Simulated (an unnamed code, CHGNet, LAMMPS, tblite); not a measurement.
**How well does each level of theory give the equilibrium lattice constant a of zinc-blende ZnS?**

Reference value: 5.41 Å (measured, room temperature, no zero-point or thermal correction; as tabulated in Albrecht et al. (1997), arXiv:cond-mat/9706128).

```json
[
 {"level (code)": "Stillinger–Weber CdTeZnSeHgS0.sw (LAMMPS)", "value (Å)": "5.406", "difference (%)": "-0.07"},
 {"level (code)": "GFN2-xTB (tblite)", "value (Å)": "5.505", "difference (%)": "+1.76"},
 {"level (code)": "CHGNet-r²SCAN", "value (Å)": "5.388", "difference (%)": "-0.41"},
 {"level (code)": "LDA (unnamed code)", "value (Å)": "5.296", "difference (%)": "-2.11"},
 {"level (code)": "PBE (unnamed code)", "value (Å)": "5.443", "difference (%)": "+0.61"},
 {"level (code)": "revPBE (unnamed code)", "value (Å)": "5.493", "difference (%)": "+1.53"},
 {"level (code)": "RPBE (unnamed code)", "value (Å)": "5.512", "difference (%)": "+1.89"},
 {"level (code)": "PBE-D4 (unnamed code)", "value (Å)": "5.377", "difference (%)": "-0.61"},
 {"level (code)": "rVV10 (unnamed code)", "value (Å)": "5.453", "difference (%)": "+0.79"},
 {"level (code)": "r²SCAN-D4 (unnamed code)", "value (Å)": "5.369", "difference (%)": "-0.76"},
 {"level (code)": "HSE06 (unnamed code)", "value (Å)": "5.425", "difference (%)": "+0.28"},
 {"level (code)": "Hartree–Fock (unnamed code)", "value (Å)": "5.588", "difference (%)": "+3.29"}
]
```

Leaving aside Stillinger–Weber CdTeZnSeHgS0.sw (doubt noted below): The reference is not for a static lattice or low temperature, so close values are not ranked against it. Off by more than 1.25 %, or 1.75 % on the side where a correction would as a rule narrow the miss (bounds picked here): Hartree–Fock (+3.29 %), LDA (-2.11 %), RPBE (+1.89 %), GFN2-xTB (+1.76 %), revPBE (+1.53 %).

Published values of wave-function and many-body methods: 5.591 Å (published HF value, static lattice; Albrecht et al. (1997), arXiv:cond-mat/9706128).

The reference isn't brought to a static lattice, while the calculations are for one, so the differences are not the levels' errors alone. A static lattice is as a rule a little smaller than the measured one.  Stillinger–Weber CdTeZnSeHgS0.sw: the potential file covers more elements than this solid holds. GFN2-xTB: the method was fitted mainly to molecules. GFN2-xTB: the run uses a supercell at the zone centre in place of a k mesh. Hartree–Fock: the cell's volume is about a tenth larger than the measured one. This is the level's own overestimate, as the published HF lattice constant is nearly the same. Cutoffs and k meshes differ between the levels. The unnamed code's density-functional and Hartree–Fock values are scalar-relativistic unless marked +SOC, with PAW data made under PBE.

Empirical potentials (Stillinger–Weber CdTeZnSeHgS0.sw) are fitted to chosen data: where that held the value shown, agreement is built in, and what lay outside the fit can be far off. Machine-learned potentials (CHGNet-r²SCAN) are trained on DFT data: a solid inside that data is no test of them.

Differences are worked out from the printed values.

The unnamed code is a quantum-chemistry and plane-wave program.
